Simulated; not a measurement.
**CH5OSi+ (SMILES [OH2+]C=[SiH2]): functionals against CCSD(T) at one geometry**

How do the functionals fare away from a minimum? The structure is a structure displaced at random from a GFN2-xTB minimum.

The runs use an electronic-structure code, Gaussian basis; single points in def2-TZVPP.

Correlated methods freeze the cores.

## 1. Starting geometry

SMILES `[OH2+]C=[SiH2]`, 8 atoms, charge 1, spin multiplicity 1.

Atoms are counted from 1 here; the program's logs count them from 0.

Bond lengths: O1–C2 1.389 Å, O1–H4 1.056 Å, O1–H5 1.066 Å, C2–Si3 1.879 Å, C2–H6 1.329 Å, Si3–H7 1.455 Å, Si3–H8 1.514 Å. Angles: C2–O1–H4 111.3°, C2–O1–H5 98.4°, H4–O1–H5 109.9°, O1–C2–Si3 123.6°, O1–C2–H6 125.7°, Si3–C2–H6 109.4°, C2–Si3–H7 125.0°, C2–Si3–H8 118.4°, H7–Si3–H8 116.0°.

As a file:

```
atom    x (Å)    y (Å)    z (Å)
  O1  -0.6880   1.1209  -0.8366
  C2  -0.0794   0.6269   0.3102
 Si3   0.7115  -1.0746   0.4188
  H4  -0.9315   0.3428  -1.5078
  H5  -1.5759   1.5040  -0.3882
  H6   0.2670   1.3438   1.3741
  H7   1.5337  -1.5432   1.5235
  H8   0.3202  -2.1168  -0.6077
```

## 2. CCSD(T)/def2-TZVPP

The input, run/in.yaml:

```yaml
crystal:
  periodic: [false, false, false]
  atoms:
    - {symbol: O, position_ang: [-0.688000, 1.120900, -0.836600]}
    - {symbol: C, position_ang: [-0.079400, 0.626900, 0.310200]}
    - {symbol: Si, position_ang: [0.711500, -1.074600, 0.418800]}
    - {symbol: H, position_ang: [-0.931500, 0.342800, -1.507800]}
    - {symbol: H, position_ang: [-1.575900, 1.504000, -0.388200]}
    - {symbol: H, position_ang: [0.267000, 1.343800, 1.374100]}
    - {symbol: H, position_ang: [1.533700, -1.543200, 1.523500]}
    - {symbol: H, position_ang: [0.320200, -2.116800, -0.607700]}
basis:
  gaussian: {orbitals: def2-TZVPP}
total_charge: 1
correlation: {method: ccsd_t}
output: {forces: true}
```

No record of the launch command was kept for these runs.

Log, cut to the lines that bear on the results:

```text
Functional definition: HF
  name "HF"
  cite "Fock, Z. Phys. 61, 126 (1930) doi:10.1007/BF01340294"
  parent pbe
[...]
1025 factors; integrals over basis functions are off by at most 1.2e-3 eV
[...]
mean field -10998.33610795 eV, -404.1813970272 hartree, gradient 1.2e-6 eV, S^2 0.000000; 0 other end points of the search recorded, 0 dependent functions left out; unrestricted orbitals would lower it
7 core orbitals not correlated: weight in the atoms' cores, before any rotation towards them, 1.000 or more for the frozen orbitals, at most 0.000 for the correlated occupied ones
reference -10998.33610795 eV, -404.1813970272 hartree; 9, 9 occupied and 158, 158 virtual orbitals, 1025 factors
second order -14.63648755 eV of doubles, -0.00000000 eV of singles
cycle   1  -14.87723242 eV  change   -2.4e-1 eV  update   9.9e-2
[...]
cycle  13  -15.45626009 eV  change   -5.8e-6 eV  update   3.2e-6
perturbative correction -0.68100980 eV, -0.0250266485 hartree
[...]
Total energy: -11014.47337784 eV, -404.7744307573 hartree
Atom 0 at    -0.688000     1.120900    -0.836600 Å, force    -4.329597     0.732989    -1.032178 eV/Å
Atom 1 at    -0.079400     0.626900     0.310200 Å, force     5.022571    -3.494049     6.012802 eV/Å
Atom 2 at     0.711500    -1.074600     0.418800 Å, force    -1.738690     1.939292    -1.162734 eV/Å
Atom 3 at    -0.931500     0.342800    -1.507800 Å, force     0.456856     2.109692     1.800471 eV/Å
Atom 4 at    -1.575900     1.504000    -0.388200 Å, force     1.923056    -0.834266    -2.225897 eV/Å
Atom 5 at     0.267000     1.343800     1.374100 Å, force    -1.523771    -1.373550    -4.081168 eV/Å
Atom 6 at     1.533700    -1.543200     1.523500 Å, force    -0.012191     0.269193     0.341706 eV/Å
Atom 7 at     0.320200    -2.116800    -0.607700 Å, force     0.201767     0.650699     0.346998 eV/Å
Dipole moment:    -0.607428     0.278237    -0.332413 e Å
```

Wall time 66 s (4 threads, shared host); peak memory 3 GiB.

## 3. PBE0-D4/def2-TZVPP

run/in.yaml: that of step 2 with these lines changed.

```diff
@@ -14,3 +14,3 @@
 total_charge: 1
-correlation: {method: ccsd_t}
-output: {forces: true}
+hamiltonian: {xc: pbe0, dispersion: d4}
+output: {forces: true, orbitals: {seedname: orbitals}}
```

Log, cut to the lines that bear on the results:

```text
Functional definition: PBE0
  name "PBE0"
  cite "Adamo & Barone, J. Chem. Phys. 110, 6158 (1999) doi:10.1063/1.478522"
  cite "Perdew, Burke & Ernzerhof, Phys. Rev. Lett. 77, 3865 (1996) doi:10.1103/PhysRevLett.77.3865"
[... 1 set-up line as earlier in the session ...]
[...]
917 factors; their error is unknown
[...]
mean field -11025.51618232 eV, -405.1802463369 hartree, gradient 1.9e-5 eV, S^2 0.000000; 0 other end points of the search recorded, 0 dependent functions left out
[...]
reference -11025.51621148 eV, -405.1802474086 hartree; 16, 16 occupied and 158, 158 virtual orbitals, 917 factors
Total energy: -11025.59999898 eV, -405.1833265425 hartree
Atom 0 at    -0.688000     1.120900    -0.836600 Å, force    -4.225930     0.443280    -0.566843 eV/Å
Atom 1 at    -0.079400     0.626900     0.310200 Å, force     5.060070    -3.652140     5.710441 eV/Å
Atom 2 at     0.711500    -1.074600     0.418800 Å, force    -2.027338     2.505801    -1.186127 eV/Å
Atom 3 at    -0.931500     0.342800    -1.507800 Å, force     0.503293     2.165070     1.794615 eV/Å
Atom 4 at    -1.575900     1.504000    -0.388200 Å, force     1.990699    -0.814318    -2.240392 eV/Å
Atom 5 at     0.267000     1.343800     1.374100 Å, force    -1.555679    -1.448768    -4.197618 eV/Å
Atom 6 at     1.533700    -1.543200     1.523500 Å, force     0.055611     0.229240     0.411904 eV/Å
Atom 7 at     0.320200    -2.116800    -0.607700 Å, force     0.199273     0.571835     0.274019 eV/Å
Dipole moment:    -0.579855     0.231899    -0.327407 e Å
```

Run time: 1.4 s. Hardware: 4 threads, shared host; peak memory 0.31 GiB.

## 4. wB97M-V/def2-TZVPP

run/in.yaml: that of step 3 with these lines changed.

```diff
@@ -14,3 +14,3 @@
 total_charge: 1
-hamiltonian: {xc: pbe0, dispersion: d4}
-output: {forces: true, orbitals: {seedname: orbitals}}
+hamiltonian: {xc: {name: wB97M-V}}
+output: {forces: true}
```

The log in run was not kept; the run's report gives a total energy of -11030.413191 eV.

It took 3.9 s on 4 threads, shared host; peak memory 0.41 GiB.

## 5. r2SCAN-D4/def2-TZVPP

run/in.yaml: that of step 4 with these lines changed.

```diff
@@ -14,3 +14,3 @@
 total_charge: 1
-hamiltonian: {xc: {name: wB97M-V}}
+hamiltonian: {xc: r2scan, dispersion: d4}
 output: {forces: true}
```

The log in run was not kept; the run's report gives a total energy of -11029.985171 eV.

Run time: 2 s. Hardware: 4 threads, shared host; peak memory 0.19 GiB.

## 6. PBE-D4/def2-TZVPP

run/in.yaml: that of step 5 with these lines changed.

```diff
@@ -14,3 +14,3 @@
 total_charge: 1
-hamiltonian: {xc: r2scan, dispersion: d4}
+hamiltonian: {xc: pbe, dispersion: d4}
 output: {forces: true}
```

The log in run was not kept; the run's report gives a total energy of -11025.001665 eV.

Wall time 1.1 s (4 threads, shared host); peak memory 0.17 GiB.

## 7. HSE06-D4/def2-TZVPP

run/in.yaml: that of step 6 with these lines changed.

```diff
@@ -14,3 +14,3 @@
 total_charge: 1
-hamiltonian: {xc: pbe, dispersion: d4}
+hamiltonian: {xc: hse06, dispersion: d4}
 output: {forces: true}
```

Log, cut to the lines that bear on the results:

```text
Functional definition: HSE06
  name "HSE06"
  cite "Heyd, Scuseria & Ernzerhof, J. Chem. Phys. 118, 8207 (2003) doi:10.1063/1.1564060"
  cite "Krukau, Vydrov, Izmaylov & Scuseria, J. Chem. Phys. 125, 224106 (2006) doi:10.1063/1.2404663"
  cite "Heyd & Scuseria, J. Chem. Phys. 120, 7274 (2004) doi:10.1063/1.1668634"
  cite "Ernzerhof & Perdew, J. Chem. Phys. 109, 3313 (1998) doi:10.1063/1.476928"
[... 2 set-up lines as earlier in the session ...]
[...]
  # The whole range is PBE's own exchange, as in plane waves. The composition of these papers is wPBEh.
[...]
917 factors; their error is unknown
93 factors; integrals over basis functions are off by at most 8.4e-7 eV
[...]
mean field -11025.18860472 eV, -405.1682080823 hartree, gradient 1.6e-5 eV, S^2 0.000000; 0 other end points of the search recorded, 0 dependent functions left out
[...]
reference -11025.18864359 eV, -405.1682095107 hartree; 16, 16 occupied and 158, 158 virtual orbitals, 917 factors
Total energy: -11025.26637549 eV, -405.1710661054 hartree
Atom 0 at    -0.688000     1.120900    -0.836600 Å, force    -4.213351     0.447391    -0.560564 eV/Å
Atom 1 at    -0.079400     0.626900     0.310200 Å, force     5.045919    -3.636944     5.699922 eV/Å
Atom 2 at     0.711500    -1.074600     0.418800 Å, force    -2.016475     2.488636    -1.185937 eV/Å
Atom 3 at    -0.931500     0.342800    -1.507800 Å, force     0.500397     2.158768     1.790198 eV/Å
Atom 4 at    -1.575900     1.504000    -0.388200 Å, force     1.983363    -0.811922    -2.238014 eV/Å
Atom 5 at     0.267000     1.343800     1.374100 Å, force    -1.554151    -1.444760    -4.192585 eV/Å
Atom 6 at     1.533700    -1.543200     1.523500 Å, force     0.056893     0.228713     0.414653 eV/Å
Atom 7 at     0.320200    -2.116800    -0.607700 Å, force     0.197406     0.570118     0.272327 eV/Å
Dipole moment:    -0.580763     0.234053    -0.327411 e Å
```

It took 1.5 s on 4 threads, shared host; peak memory 0.32 GiB.

## 8. BLYP-D4/def2-TZVPP

run/in.yaml: that of step 7 with these lines changed.

```diff
@@ -14,3 +14,3 @@
 total_charge: 1
-hamiltonian: {xc: hse06, dispersion: d4}
+hamiltonian: {xc: {name: BLYP}, dispersion: d4}
 output: {forces: true}
```

The log in run was not kept; the run's report gives a total energy of -11031.985374 eV.

Run time: 1.1 s. Hardware: 4 threads, shared host; peak memory 0.17 GiB.

## 9. The levels compared

```
   method  RMS force component (eV/Å)  RMS error against CCSD(T) (eV/Å)  angle to CCSD(T) forces (°)
  CCSD(T)                       2.424                         reference                    reference
  PBE0-D4                       2.435                             0.192                          4.5
  wB97M-V                       2.536                             0.196                          3.7
r2SCAN-D4                       2.418                             0.125                          2.9
   PBE-D4                       2.280                             0.229                          4.4
 HSE06-D4                       2.429                             0.190                          4.5
  BLYP-D4                       2.323                             0.208                          4.4
```

Energy less the free neutral atoms in their ground states at the same level (atoms from separate runs):

Differences are taken before rounding.

```
      method                    rung  energy less atoms (kcal/mol)  from CCSD(T) (kcal/mol)
      PBE-D4                     GGA                        -398.3                    -28.1
     BLYP-D4                     GGA                        -389.7                    -19.6
   r2SCAN-D4                meta-GGA                        -384.1                    -13.9
     PBE0-D4                  hybrid                        -379.4                     -9.3
    HSE06-D4         screened hybrid                        -380.4                    -10.2
     wB97M-V  range-separated hybrid                        -385.0                    -14.9
Hartree-Fock            wavefunction                        -202.9                   +167.2
         MP2            wavefunction                        -374.9                     -4.7
        CCSD            wavefunction                        -359.1                    +11.1
     CCSD(T)            wavefunction                        -370.2                        0
```

Cost and force error (times from a shared host):

```
   method   time  RMS force error (eV/Å)
  CCSD(T)   66 s                       0
  PBE0-D4  1.4 s                   0.192
  wB97M-V  3.9 s                   0.196
r2SCAN-D4    2 s                   0.125
   PBE-D4  1.1 s                   0.229
 HSE06-D4  1.5 s                   0.190
  BLYP-D4  1.1 s                   0.208
```

## 10. Outcome

```
                                  quantity                                                                                            value
energy less free atoms, CCSD(T)/def2-TZVPP                                                                                  -370.2 kcal/mol
                       RMS force component                                                             2.280 to 2.536 eV/Å over the methods
                           RMS force error  PBE0-D4 0.192, wB97M-V 0.196, r2SCAN-D4 0.125, PBE-D4 0.229, HSE06-D4 0.190, BLYP-D4 0.208 eV/Å
                    HOMO and LUMO, PBE0-D4                                                                              -11.44 and -6.74 eV
                             T1 diagnostic                                                                                            0.019
```

What this shows: Against CCSD(T) the functionals' energies less atoms differ by -28.1 to -9.3 kcal/mol, PBE-D4 by -28.1 kcal/mol. The reference is not at the basis limit: in triple zeta CCSD(T) underbinds, which counts against methods that bind more; the gaps are no ranking. On forces the order runs from r2SCAN-D4 to PBE-D4. Frozen-core CCSD(T) forces in triple zeta carry basis errors of their own, and this is one geometry, so small gaps rank nothing. The restricted Hartree–Fock reference is unstable towards an unrestricted one at one or more of these structures.
